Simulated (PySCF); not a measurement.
**CCSDTQ/STO-3G run of H2CO (formaldehyde)**

Aim: the energy change on altering one bond length of H2CO (formaldehyde) at CCSDTQ/STO-3G, from 2 runs. Input form: a Python script.

The calculation is run with PySCF 2.14.0.

13 further runs of the same task are left out: 2 that didn't finish, 11 set aside as unsound or not needed.

**What is known from experiment.**

Formaldehyde is a planar molecule in its electronic ground state, X̃ ¹A₁. The ground-state rotational constants from earlier work, based on microwave frequencies and combination differences, are A″ = 281970.572 ± 0.024 MHz, B″ = 38836.0455 ± 0.0013 MHz and C″ = 34002.2034 ± 0.0012 MHz, as quoted in [1]. A fit to the Doppler-limited ultraviolet 2₀¹4₀³ band of the vapour at 293 K and 50 Pa gives 281970.85 ± 0.27, 38836.53 ± 0.27 and 34002.67 ± 0.16 MHz [1]. The two sets differ by less than 0.5 MHz, though for C″ this is about three times the fit uncertainty; the earlier set is the more precise. All these constants include zero-point motion. Those of the equilibrium structure are higher, by roughly 1 % for A and less for B and C.

The near-ultraviolet absorption leads to the Ã ¹A₂ state, which is pyramidal at equilibrium. Laser absorption at 293 K places the origin of the 2₀¹4₀³ band at 30340.08 cm⁻¹ and that of the 2₀²4₀¹ band at 919120592 ± 48 MHz, where the uncertainty is that of the fit only and the absolute accuracy is about 600 MHz [1]. Both upper levels carry quanta of C=O stretching and out-of-plane bending, so neither origin is a vertical or a 0–0 excitation energy. The upper-state constants A′, B′ and C′ are 246402.8 ± 4.0, 33158.0 ± 1.9 and 30268.8 ± 2.3 MHz for the level 2¹4³, and 259111.6 ± 4.3, 32952.3 ± 3.3 and 29764.4 ± 3.9 MHz for 2²4¹ [1]. Data at the high-wavenumber end were excluded from the 2₀¹4₀³ fit because line positions there were strongly perturbed [1].

Dual-comb spectroscopy of the vapour, at a resolution of 50 GHz, identified individual rovibronic transitions at 873.8, 874.6 and 875.4 THz (each ± 0.1 THz) in the 4₀³ band, and at 884.5 ± 0.2, 885.3 ± 0.2 and 886.2 ± 0.1 THz in the 2₀¹4₀¹ band [2]. These are not band maxima.

Photoionization of the gas, made by pyrolysis of paraformaldehyde, gives an appearance energy of 10.88 ± 0.04 eV for H₂CO⁺, from a linear extrapolation at threshold [3]. The source finds it in excellent agreement with the literature ionization energy [3].

The vibrational frequencies come from molecules in cold solids. In an argon matrix at 11 K, formaldehyde from irradiated methanol ice has its C=O stretch at 1742.1 cm⁻¹ and its CH₂ scissoring mode at 1499.1 cm⁻¹ [5]. Formaldehyde ice at 15 K absorbs near 1727 cm⁻¹ and at 1499 and 1253 cm⁻¹ [4]; the last band is probably the CH₂ rock. Formaldehyde formed from OCS and hydrogen atoms on amorphous water ice at 10 K has bands at 1720 and 1500 cm⁻¹ [6]. The C=O stretch is thus 15 to 22 cm⁻¹ lower in the ices than in argon, presumably through stronger intermolecular interactions, while the scissoring mode hardly moves. For the C=O stretch, the argon value is the closest of these to the free molecule. Harmonic frequencies for both modes lie higher than the observed fundamentals, by roughly 30 cm⁻¹, because of anharmonicity.

Sources

[1] "Spectroscopy of formaldehyde in the 30140-30790cm^-1 range" (2008, arXiv:0804.0207)
[2] "Broadband near-ultraviolet dual comb spectroscopy" (2023, arXiv:2312.07038)
[3] "Experimental Characterization of the Isomer-Selective Generation of the Astrochemically Relevant Hydroxymethylene Radical Cation (HCOH•+/DCOH•+)" (2024, doi:10.1021/acs.jpclett.4c02374)
[4] "H-atom addition and abstraction reactions in mixed CO, H2CO and CH3OH ices: an extended view on complex organic molecule formation" (2016, arXiv:1606.01049)
[5] "VIZSLA -- Versatile Ice Zigzag Sublimation Setup for Laboratory Astrochemistry" (2021, arXiv:2107.00445)
[6] "Successive H-atom addition to solid OCS on compact amorphous solid water" (2021, arXiv:2109.02296)

The runs below aren't set against these values.

## (1) The system as given

H2CO: 4 atoms, total charge 0, spin state singlet. SMILES: `C=O`. The shape is that of a PBE0-D4/def2-TZVP optimisation.

Bond lengths: C1–O2 1.195 Å, C1–H3 1.109 Å, C1–H4 1.109 Å. Angles: O2–C1–H3 122.0°, O2–C1–H4 122.0°, H3–C1–H4 116.0°.

## (2) The energy at CCSDTQ/STO-3G

File geometry.xyz:

```xyz
4

C     -0.002800    -0.002200    -0.003300
O      0.692000     0.544400     0.801300
H     -0.544800     0.559700    -0.790500
H     -0.144300    -1.101900    -0.007500
```

File job.py:

```python
# C=O
from pyscf import gto, scf, cc

mol = gto.M(
    atom='geometry.xyz',
    basis='sto-3g',
    max_memory=1860,
    verbose=3,
)

calc0 = scf.RHF(mol)
calc0.conv_tol = 1e-10
calc0.kernel()
if not calc0.converged:
    calc0 = calc0.newton().run(calc0.mo_coeff, calc0.mo_occ)

mycc = cc.CCSDTQ(calc0, frozen=2)
mycc.kernel()
e_tot = mycc.e_tot
print('E = %.10f Eh' % e_tot)
```

The run is started by

```
OMP_NUM_THREADS=1 python job.py
```

The log of the run:

```text
converged SCF energy = -112.353177641695
_make_eris_incore_RCCSDTQ

WARN: A large `blksize` is being used, which may cause large memory consumption
      for storing contraction intermediates. If memory is sufficient, consider using
      `pyscf.cc.rccsdtq_highm.RCCSDTQ` instead.

RCCSDTQ converged
E(RCCSDTQ) = -112.4952405901883   E_corr = -0.1420629484933406
E_corr(same-spin) = -0.016691739715198
E_corr(oppo-spin) = -0.125371208778143
E = -112.4952405902 Eh
```

Run time: 3.9 s. Hardware: 1 thread of Intel Xeon Platinum 8488C (Sapphire Rapids), shared host; peak memory 0.11 GiB.

## (3) The distorted shape, same level

File geometry.xyz:

```xyz
4

C      0.972793    -1.013613     1.413650
O      1.667593    -0.467013     2.218250
H     -0.544800     0.559700    -0.790500
H      0.831293    -2.113313     1.409450
```

File job.py:

```python
from pyscf import gto, cc

mol = gto.M(
    atom='geometry.xyz',
    verbose=3,
    max_memory=1860,
    basis='sto-3g',
    charge=0,
)

calc0 = mol.RHF()
calc0.conv_tol = 1e-10
calc0.kernel()
if not calc0.converged:
    calc0 = calc0.newton().run(calc0.mo_coeff, calc0.mo_occ)

mycc = cc.CCSDTQ(calc0, frozen=2)
mycc.kernel()
energy = mycc.e_tot
print('E = %.10f Eh' % energy)
```

The run is started by

```
OMP_NUM_THREADS=1 python job.py
```

The log of the run:

```text
converged SCF energy = -111.979713433076
_make_eris_incore_RCCSDTQ

WARN: A large `blksize` is being used, which may cause large memory consumption
      for storing contraction intermediates. If memory is sufficient, consider using
      `pyscf.cc.rccsdtq_highm.RCCSDTQ` instead.

RCCSDTQ converged
E(RCCSDTQ) = -112.338895676123   E_corr = -0.3591822430472812
E_corr(same-spin) = -0.0279577420039076
E_corr(oppo-spin) = -0.331224501043374
E = -112.3388956761 Eh
```

It took 5.7 s on 1 thread of Intel Xeon Platinum 8488C (Sapphire Rapids), shared host; peak memory 0.13 GiB.

## (4) What came out

At CCSDTQ/STO-3G, 2 core orbitals frozen:

| quantity | value |
| --- | --- |
| first shape: total energy | -112.49524 Eh |
| first shape: dipole moment (Hartree–Fock density) | 1.50 D |
| first shape: HOMO energy (Hartree–Fock orbitals) | -9.58 eV |
| first shape: LUMO energy (Hartree–Fock orbitals) | 7.91 eV |
| first shape: HOMO–LUMO gap (Hartree–Fock orbitals) | 17.49 eV |
| first shape: correlation energy (2 core orbitals frozen) | -142.1 mEh |
| first shape: T1 diagnostic | 0.008 |
| distorted shape: total energy | -112.33890 Eh |
| distorted shape: dipole moment (Hartree–Fock density) | 2.01 D |
| distorted shape: HOMO energy (Hartree–Fock orbitals) | -3.95 eV |
| distorted shape: LUMO energy (Hartree–Fock orbitals) | 1.44 eV |
| distorted shape: HOMO–LUMO gap (Hartree–Fock orbitals) | 5.40 eV |
| distorted shape: correlation energy (2 core orbitals frozen) | -359.2 mEh |
| distorted shape: T1 diagnostic | 0.027 |
| energy change with the C1–H3 bond stretched from 1.109 to 3.104 Å | 4.254 eV |

**Reading.** With the C1–H3 bond stretched from 1.109 to 3.104 Å the energy rises by 4.25 eV (410 kJ/mol). The first shape isn't relaxed at this level, so the change isn't measured from a minimum. The minimal basis adds a large error of its own.
